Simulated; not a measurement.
**Question.** Bi$_{2}$Te$_{3}$ in space group R-3m (No. 166; Bi on 6c, Te on 6c, Te on 3a) is relaxed with the unnamed program at the PBE+D3(BJ) level (PAW). What lattice parameters of the conventional cell result?

**Answer.** a = 4.387 Å, c = 30.281 Å.

**Question.** Give the free coordinates with the occupied sites.

**Answer.** In one choice of origin and axes:

| atom | site | symmetry | x | y | z |
|---|---|---|---|---|---|
| Bi | 6c | 3m | 0.0000 | 0.0000 | 0.4002 |
| Te | 6c | 3m | 0.0000 | 0.0000 | 0.2093 |
| Te | 3a | -3m | 0.0000 | 0.0000 | 0.0000 |

**Question.** Is it a metal or does it have a gap at this level?

**Answer.** A gap of 0.26 eV, direct.

Measured, for comparison: a (Å) 4.386 [temperature not stated; as given in Xin Luo, Michael B. Sullivan, Su Ying Quek, Physical Review B (2012), arXiv:1308.1523] against 4.387; c (Å) 30.497 [temperature not stated; as given in Xin Luo, Michael B. Sullivan, Su Ying Quek, Physical Review B (2012), arXiv:1308.1523] against 30.281. The calculation is for a static lattice.

Symmetry was held in the PBE+D3(BJ) relaxation. Scalar-relativistic: spin–orbit coupling is off unless named, which matters more the heavier the elements.

Potentials: the later of the program's two PAW sets.
